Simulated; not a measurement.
Results of RPBE (PAW) for chalcopyrite CuGaS2.

Numerical settings: plane-wave cutoff 520 eV, 10×10×10 k mesh, Fermi–Dirac smearing 0.01 eV, no spin polarisation, scalar-relativistic PAW data made under PBE.

Cell (measured lattice):

Space group I-42d (No. 122); a = 5.3512 Å, b = 5.3512 Å, c = 10.4780 Å, α = 90.00°, β = 90.00°, γ = 90.00°

```json
[
 {"atom": "Ga", "site": "4b", "symmetry": "-4..", "x": "0.0000", "y": "0.0000", "z": "0.5000"},
 {"atom": "Cu", "site": "4a", "symmetry": "-4..", "x": "0.0000", "y": "0.0000", "z": "0.0000"},
 {"atom": "S", "site": "8d", "symmetry": ".2.", "x": "0.2463", "y": "0.2500", "z": "0.1250"}
]
```
(The calculation used a cell of 8 atoms; values per cell refer to that cell.)

Task: Estimate the band gap that the calculation returns.

Result: 
- band gap = 0.82 eV (direct)

Measured, for comparison: band gap 2.5 eV (temperature not stated, no zero-point or thermal correction, direct or pseudo-direct at Γ; as tabulated in Ghosh et al. (2024), arXiv:2401.16805).

Note: cell and atoms aren't relaxed at this level (largest force component 0.12 eV/Å, pressure 4.3 GPa).

Spin–orbit coupling is not included.

Static lattice: no zero-point or thermal effects.

The result took very roughly 2.7 core-minutes.
